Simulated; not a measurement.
**MgF (doublet): one geometry, many settings at distance F1–Mg2 = 3.232 Å**

Aim: run MgF (doublet) at one geometry under a spread of methods and options, and see what each costs and gives.

The runs use an electronic-structure code, Gaussian basis; the settings change from run to run.

28 further runs of the same task are left out: 14 for a known fault of the program, 9 that didn't finish, 5 set aside as unsound or not needed. Runs told in other sessions of the task aren't counted.

## Step 1: The geometry

The geometry derives from a PBE0/def2-TZVP stationary point (not a proven minimum). One bond is set to the value named and the two fragments are kept rigid.

2 atoms, charge 0, spin multiplicity 2.

Atoms are counted from 1 here; the program's logs count them from 0.

No contacts short enough for the rule that draws bonds.

## Step 2: NEVPT2(1,4)/def2-mTZVP

Contents of in.yaml:

```yaml
crystal:
  periodic: [false, false, false]
  atoms:
    - {symbol: F, position_ang: [0.000000, 0.000000, 0.000000]}
    - {symbol: Mg, position_ang: [0.000000, 0.000000, 3.232000]}
basis:
  gaussian: {orbitals: def2-mTZVP, point_charges: [{charge: 1.00, position_ang: [4.929, 0.435, 0.159]}]}
magnetization: {spin_polarized: false, initial_magnetization: 1}
correlation: {method: sc_nevpt2, electrons: valence, active_space: {window: {electrons: 1, orbitals: 4}, states: [{multiplicity: 2, weights: [0.5, 1]}]}}
```

The run is started by

```
dft run in.yaml --threads 1 --pin off --events-out ev --progress --plain --max-ram 2393MiB
```

Standard output:

```text
Functional definition: HF
  name "HF"
  cite "Fock, Z. Phys. 61, 126 (1930) doi:10.1007/BF01340294"
  parent pbe
  exchange = exact_x
  correlation = 0
498 factors; integrals over basis functions are off by at most 9.5e-8 eV
mean field evaluation 1: about -8133.1017 eV, gradient 4.1e1 eV
mean field evaluation 2: about -8133.1021 eV, gradient 4.1e1 eV
mean field evaluation 4: about -8135.4844 eV, gradient 1.9e1 eV
mean field evaluation 8: about -8136.2147 eV, gradient 1.7e-1 eV
mean field evaluation 16: about -8136.4766 eV, gradient 2.3e-4 eV
mean field evaluation 32: about -8136.5537 eV, gradient 1.7e-2 eV
mean field evaluation 64: about -8136.5537 eV, gradient 6.0e-2 eV
mean field evaluation 96: about -8136.5146 eV, gradient 2.8e-1 eV
mean field -8136.55367083 eV, -299.0128322490 hartree, gradient 6.2e-7 eV, S^2 0.750000; 13 other end points of the search recorded, 0 dependent functions left out
reference -8136.55367083 eV, -299.0128322490 hartree; 11, 10 occupied and 22, 23 virtual orbitals, 498 factors
state -8136.21021030 eV, -299.0002103072 hartree
state -8130.13355694 eV, -298.7768974149 hartree
state -8136.21021030 eV, -299.0002103072 hartree; corrected -8144.21974461 eV, -299.2945552640 hartree
state -8130.13355694 eV, -298.7768974149 hartree; corrected -8138.17440834 eV, -299.0723932539 hartree
WARN: 2 active orbitals are nearly empty or full. The corrections depend on them more than the energy does, and are more stable in an active space without them
Total energy: -8140.18952043 eV, -299.1464472573 hartree
```

It took 1.3 s on 1 thread of INTEL XEON PLATINUM 8581C at 2.30GHz, shared host.

From the report: 4 determinants; active occupations (of the averaged states) 0.67, 0.33, 0.00, 0.00. The report marks this result as in doubt.

## Step 3: CISD/x2c-TZVPPall

Contents of in.yaml:

```yaml
crystal:
  periodic: [false, false, false]
  atoms:
    - {symbol: F, position_ang: [0.000000, 0.000000, 0.000000]}
    - {symbol: Mg, position_ang: [0.000000, 0.000000, 3.232000]}
basis:
  gaussian: {orbitals: x2c-TZVPPall}
magnetization: {spin_polarized: false, initial_magnetization: 1}
correlation: {active_space: {ras: {orbitals: [4, 1, 52], electrons: 9, max_holes: 2, max_particles: 2}, fixed_orbitals: true}}
output: {forces: true}
```

Same command.

Standard output (excerpt; [...] marks lines left out):

```text
Functional definition: HF
  name "HF"
  cite "Fock, Z. Phys. 61, 126 (1930) doi:10.1007/BF01340294"
  parent pbe
[...]
486 factors; integrals over basis functions are off by at most 8.8e-4 eV
[...]
mean field -8147.23898217 eV, -299.4055101977 hartree, gradient 5.0e-6 eV, S^2 0.750000; 11 other end points of the search recorded, 0 dependent functions left out
reference -8147.23898217 eV, -299.4055101977 hartree; 11, 10 occupied and 52, 53 virtual orbitals, 486 factors
state -8153.69619259 eV, -299.6428083037 hartree
[...]
Total energy: -8153.69619259 eV, -299.6428083037 hartree
Relativity: scalar
Atom 0 at     0.000000     0.000000     0.000000 Å, force     0.000000     0.000000     0.288990 eV/Å
Atom 1 at     0.000000     0.000000     3.232000 Å, force    -0.000000    -0.000000    -0.288990 eV/Å
Dipole moment:     0.000000    -0.000000     0.277057 e Å
```

Wall time 7.5 s (1 thread of INTEL XEON PLATINUM 8581C at 2.30GHz, shared host); peak memory 0.45 GiB.

From the report: 29,813 determinants.

## Step 4: BCCD on UHF/6-31G

Contents of in.yaml:

```yaml
crystal:
  periodic: [false, false, false]
  atoms:
    - {symbol: F, position_ang: [0.000000, 0.000000, 0.000000]}
    - {symbol: Mg, position_ang: [0.000000, 0.000000, 3.232000]}
basis:
  gaussian: {orbitals: 6-31G}
magnetization: {spin_polarized: true, initial_magnetization: 1}
correlation: {method: bccd, electrons: outside_noble_gas}
accuracy: high
scf: {lower_state_search: off}
```

Launched as before.

Standard output (excerpt; [...] marks lines left out):

```text
Functional definition: HF
  name "HF"
  cite "Fock, Z. Phys. 61, 126 (1930) doi:10.1007/BF01340294"
  parent pbe
[...]
388 factors; integrals over basis functions are off by at most 6.2e-9 eV
[...]
mean field -8135.00322202 eV, -298.9558543059 hartree, gradient 2.7e-8 eV, S^2 0.837762; 0 other end points of the search recorded, 0 dependent functions left out
6 core orbitals not correlated: weight in the atoms' cores, before any rotation towards them, 1.000 or more for the frozen orbitals, at most 0.000 for the correlated occupied ones
reference -8135.00322202 eV, -298.9558543059 hartree; 5, 4 occupied and 11, 12 virtual orbitals, 388 factors
second order -2.69269302 eV of doubles, -0.00000000 eV of singles
cycle   1  -3.00394705 eV  change   -3.1e-1 eV  update   8.6e-2
[...]
cycle  37  -3.28913686 eV  change   6.5e-10 eV  update  7.4e-10
Total energy: -8138.29235887 eV, -299.0767278560 hartree
Checks for a lower state left out: stability, starts, cluster_reference, orbital_swaps, neighbouring_geometries, increment
```

It took 0.51 s on 1 thread of INTEL XEON PLATINUM 8581C at 2.30GHz, shared host.

From the report: ⟨S²⟩ of the determinant 0.838 (pure doublet: 0.75); correlation -3.2891 eV; largest double amplitude 0.11.

## Step 5: CISD/x2c-TZVPPall

Contents of in.yaml:

```yaml
crystal:
  periodic: [false, false, false]
  atoms:
    - {symbol: F, position_ang: [0.000000, 0.000000, 0.000000]}
    - {symbol: Mg, position_ang: [0.000000, 0.000000, 3.232000]}
basis:
  gaussian: {orbitals: x2c-TZVPPall}
magnetization: {spin_polarized: false, initial_magnetization: 1}
correlation: {active_space: {ras: {orbitals: [4, 1, 52], electrons: 9, max_holes: 2, max_particles: 2}, fixed_orbitals: true}}
scf: {lower_state_search: full}
```

Launched as before.

Standard output (excerpt; [...] marks lines left out):

```text
Functional definition: HF
  name "HF"
  cite "Fock, Z. Phys. 61, 126 (1930) doi:10.1007/BF01340294"
  parent pbe
[...]
486 factors; integrals over basis functions are off by at most 8.8e-4 eV
[...]
mean field -8147.23898217 eV, -299.4055101977 hartree, gradient 5.0e-6 eV, S^2 0.750000; 14 other end points of the search recorded, 0 dependent functions left out
reference -8147.23898217 eV, -299.4055101977 hartree; 11, 10 occupied and 52, 53 virtual orbitals, 486 factors
state -8153.69619258 eV, -299.6428083035 hartree
Total energy: -8153.69619258 eV, -299.6428083035 hartree
Relativity: scalar
```

It took 4.1 s on 1 thread of INTEL XEON PLATINUM 8581C at 2.30GHz, shared host.

From the report: 29,813 determinants.

## Step 6: BCCD on UHF/cc-pVDZ

Contents of in.yaml:

```yaml
crystal:
  periodic: [false, false, false]
  atoms:
    - {symbol: F, position_ang: [0.000000, 0.000000, 0.000000]}
    - {symbol: Mg, position_ang: [0.000000, 0.000000, 3.232000]}
basis:
  gaussian: {orbitals: cc-pVDZ}
magnetization: {spin_polarized: true, initial_magnetization: 1}
correlation: {method: bccd, electrons: valence}
scf: {lower_state_search: light}
output: {forces: true}
```

Launched as before.

Standard output (excerpt; [...] marks lines left out):

```text
Functional definition: HF
  name "HF"
  cite "Fock, Z. Phys. 61, 126 (1930) doi:10.1007/BF01340294"
  parent pbe
[...]
291 factors; integrals over basis functions are off by at most 1.3e-3 eV
[...]
mean field -8135.75685675 eV, -298.9835498715 hartree, gradient 1.9e-6 eV, S^2 0.841864; 29 other end points of the search recorded, 0 dependent functions left out
determinant -8135.75685675 eV, -298.9835498715 hartree, with singles and doubles -8140.97826271 eV, -299.1754330013 hartree
determinant -8135.69017528 eV, -298.9810993727 hartree, with singles and doubles -8140.83130789 eV, -299.1700325112 hartree
determinant -8134.02927899 eV, -298.9200625598 hartree, with singles and doubles -8138.25396346 eV, -299.0753168506 hartree
determinant -8133.94173314 eV, -298.9168453090 hartree, with singles and doubles -8138.25899225 eV, -299.0755016551 hartree
[...]
determinant -8135.75685675 eV, -298.9835498715 hartree, with singles and doubles -8141.00933333 eV, -299.1765748256 hartree
determinant -8135.69017528 eV, -298.9810993727 hartree, with singles and doubles -8140.83135492 eV, -299.1700342395 hartree
2 core orbitals not correlated: weight in the atoms' cores, before any rotation towards them, 1.000 or more for the frozen orbitals, at most 0.000 for the correlated occupied ones
reference -8135.75685675 eV, -298.9835498715 hartree; 9, 8 occupied and 21, 22 virtual orbitals, 291 factors
second order -4.56036519 eV of doubles, -0.00000000 eV of singles
cycle   1  -5.23188728 eV  change    2.1e-2 eV  update   3.2e-2
[...]
cycle  24  -5.21771278 eV  change   -3.8e-8 eV  update   4.6e-8
[...]
Total energy: -8140.97456953 eV, -299.1752972793 hartree
Atom 0 at     0.000000     0.000000     0.000000 Å, force     0.000000    -0.000000     0.472089 eV/Å
Atom 1 at     0.000000     0.000000     3.232000 Å, force     0.000000    -0.000000    -0.472089 eV/Å
Dipole moment:    -0.000000     0.000000     0.320822 e Å
```

It took 7 s on 1 thread of INTEL XEON PLATINUM 8581C at 2.30GHz, shared host.

From the report: ⟨S²⟩ of the determinant 0.842 (pure doublet: 0.75); correlation -5.2177 eV; largest double amplitude 0.11.

## Step 7: The runs in one table

Where basis and cores are those of an earlier FCI/6-31G run (-8138.3537 eV), and the records show the same count of frozen orbitals and kind of state, the miss against it is given; a blank cell means that this couldn't be shown. † marks a result that the program doubts.

```
                                                                   level         correlated  functions  energy (eV)  from FCI (meV)    time
NEVPT2(1,4)/def2-mTZVP (mean of several states, beside a point charge) †            valence         33   -8140.1895                   1.3 s
                                                       CISD/x2c-TZVPPall  outside noble gas         63   -8153.6962                   7.5 s
                                                       BCCD on UHF/6-31G  outside noble gas         22   -8138.2924            61.4  0.51 s
                                                       CISD/x2c-TZVPPall  outside noble gas         63   -8153.6962                   4.1 s
                                                     BCCD on UHF/cc-pVDZ            valence         32   -8140.9746                     7 s
```

## Step 8: Results

| quantity | value |
| --- | --- |
| runs | 5 |
| quickest | BCCD on UHF/6-31G, 0.51 s |
| slowest | CISD/x2c-TZVPPall, 7.5 s |

Total energies in different bases, with other cores or another treatment of relativity can't be set against each other. CISD/x2c-TZVPPall took 15 times as long as BCCD on UHF/6-31G; the jobs differ in more than the method.

Hardware for the timed runs behind this: one thread of Intel Xeon Platinum 8581C. The machines were shared with other jobs. The program was a development build.
